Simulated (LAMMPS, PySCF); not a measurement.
## Rock-salt NaF: properties by level of theory

Reference values: lattice constant a 4.582 Å (measured, static lattice: zero-point anharmonic expansion removed; as tabulated in Mejia-Rodriguez and Trickey (2018), arXiv:1807.09216); bulk modulus 53.1 GPa (measured, 0 K value with the zero-point phonon effect removed; as tabulated in Mejia-Rodriguez and Trickey (2018), arXiv:1807.09216).

```json
[
 {"level (code)": "ionic model catlow1977 (shell model, LAMMPS)", "equilibrium lattice constant a (Å)": "4.567", "bulk modulus (GPa)": "60.0"},
 {"level (code)": "ionic model joung2008 (rigid ions, set for SPC/E water, LAMMPS)", "equilibrium lattice constant a (Å)": "4.858", "bulk modulus (GPa)": "77.6"},
 {"level (code)": "PBE (PySCF)", "equilibrium lattice constant a (Å)": "4.721", "bulk modulus (GPa)": "44.0"}
]
```

Differences from the reference values (errors of the level alone only where the reference is corrected to a static lattice):

```json
[
 {"level": "ionic model catlow1977", "lattice constant a (%)": "-0.33", "bulk modulus (%)": "+13.0"},
 {"level": "ionic model joung2008", "lattice constant a (%)": "+6.02", "bulk modulus (%)": "+46"},
 {"level": "PBE", "lattice constant a (%)": "+3.03", "bulk modulus (%)": "-17.1"}
]
```

No nearest level is named: empirical potentials aren't ranked on values they can be fitted to, which leaves only PBE.

Empirical potentials (ionic model catlow1977, ionic model joung2008) are fitted to chosen data, which need not cover the solid at hand: agreement can be built in, and what lay outside the fit can be far off.

Differences are worked out from the printed values.

Computed values are for the static lattice.
